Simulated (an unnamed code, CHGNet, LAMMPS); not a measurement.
# Wurtzite ZnO, lattice parameter a

Reference value: 3.248 Å (measured, 4 K, zero-point motion not removed; as tabulated in arXiv:1206.3780).

```csv
level (code),value (Å),difference (%)
ReaxFF ZnOH (LAMMPS),3.278,+0.92
CHGNet-r²SCAN,3.239,-0.28
LDA (unnamed code),3.187,-1.88
PBE (unnamed code),3.279,+0.95
PBEsol-D3(BJ) (unnamed code),3.211,-1.14
r²SCAN-D4 (unnamed code),3.226,-0.68
B3LYP (VWN-RPA form) (unnamed code),3.275,+0.83
```

Once the reference is moved by up to 0.33 % (a margin picked here for doubts on the reference and the settings, and for temperature and zero-point motion) and values within 0.10 % count as equal, the nearest can be CHGNet-r²SCAN (-0.28 %), B3LYP (VWN-RPA form) (+0.83 %) or ReaxFF ZnOH (+0.92 %). Among them LDA (-1.88 %) misses by most.

The reference isn't brought to a static lattice, while the calculations are for one, so the differences are not the levels' errors alone.  Cutoffs and k meshes differ between the levels. The unnamed code's density-functional and Hartree–Fock values are scalar-relativistic unless marked +SOC, with PAW data made under PBE.

Empirical potentials (ReaxFF ZnOH) are fitted to chosen data: where that held the value shown, agreement is built in, and what lay outside the fit can be far off. Machine-learned potentials (CHGNet-r²SCAN) are trained on DFT data: a solid inside that data is no test of them.

Differences are worked out from the printed values.

The unnamed code is a program for electronic structure.
